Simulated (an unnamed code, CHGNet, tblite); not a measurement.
**Ladder of methods for the LO phonon frequency at L of diamond-structure Ge**

Reference value: 245 cm⁻¹ (measured, temperature not stated, not corrected to a static lattice; as tabulated in Yang et al. (2021), arXiv:2106.07201).

What do GFN2-xTB, CHGNet-r²SCAN, LDA, PBE, PBE-D3(BJ), r²SCAN give, and how far is each from the reference?


```json
[
 {"level (code)": "GFN2-xTB (tblite)", "value (cm⁻¹)": "217", "cell (Å³/atom)": "23.56", "difference (%)": "-11.4"},
 {"level (code)": "CHGNet-r²SCAN (CHGNet)", "value (cm⁻¹)": "127", "cell (Å³/atom)": "22.93", "difference (%)": "-48"},
 {"level (code)": "LDA (unnamed code)", "value (cm⁻¹)": "237", "cell (Å³/atom)": "22.21", "difference (%)": "-3.3"},
 {"level (code)": "PBE (unnamed code)", "value (cm⁻¹)": "220", "cell (Å³/atom)": "23.89", "difference (%)": "-10.2"},
 {"level (code)": "PBE-D3(BJ) (unnamed code)", "value (cm⁻¹)": "232", "cell (Å³/atom)": "23.14", "difference (%)": "-5.3"},
 {"level (code)": "r²SCAN (unnamed code)", "value (cm⁻¹)": "236", "cell (Å³/atom)": "22.84", "difference (%)": "-3.7"}
]
```

Nearest, and alike: LDA (-3.3 %), r²SCAN (-3.7 %). Farthest off: CHGNet-r²SCAN (-48 %). Within 5 %: LDA, r²SCAN. All 6 levels lie below the reference.

The measured value isn't corrected to a static lattice, so vibrations enter the comparison.  GFN2-xTB: the method was fitted mainly to molecules. GFN2-xTB: the run uses a supercell at the zone centre in place of a k mesh. LDA, PBE, PBE-D3(BJ): the solid has no gap at this level, which affects its response. PBE-D3(BJ): the dispersion coefficients are held fixed in the derivatives. Each level is taken at its own relaxed cell. Cutoffs and k meshes differ between the levels. The unnamed code's density-functional and Hartree–Fock values are scalar-relativistic unless marked +SOC, with PAW data made under PBE.

Machine-learned potentials (CHGNet-r²SCAN) are trained on DFT data, which may include these solids.

Differences are worked out from the printed values.

The unnamed code is a first-principles code.
